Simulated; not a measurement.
With DFT-PBE with PAW potentials, SiC in the 4H polytype structure (P6_3mc) relaxes to a = 3.094 Å, c = 10.129 Å. Si on 2b has 4 nearest neighbours from 1.90 Å (tetrahedral); Si on 2a has 4 nearest neighbours from 1.89 Å (tetrahedral); C on 2b has 4 nearest neighbours from 1.89 Å (tetrahedral); C on 2a has 4 nearest neighbours from 1.90 Å (tetrahedral). Against the elements it lies at -0.20 eV/atom, with no fitted shifts.

It is gapped at this level: 2.22 eV (indirect). The valence maximum lies at Γ and the conduction minimum at M (3 equivalent valleys). Electrons at the band edge weigh 0.28, 0.31, 0.57 mₑ (principal values).

The bulk modulus is 213 GPa.

Measured, for comparison: gap (eV) 3.26 [temperature not stated; as given in Daiki Deguchi, Kazunori Sato, Hiori Kino et al., Japanese Journal of Applied Physics (2016), arXiv:1512.06930] against 2.22. The calculation is for a static lattice.

The PBE relaxation kept the symmetry of its start. The references are the lowest solids computed at this level, not always the standard phases.

Potentials: the earlier of the program's two PAW sets.
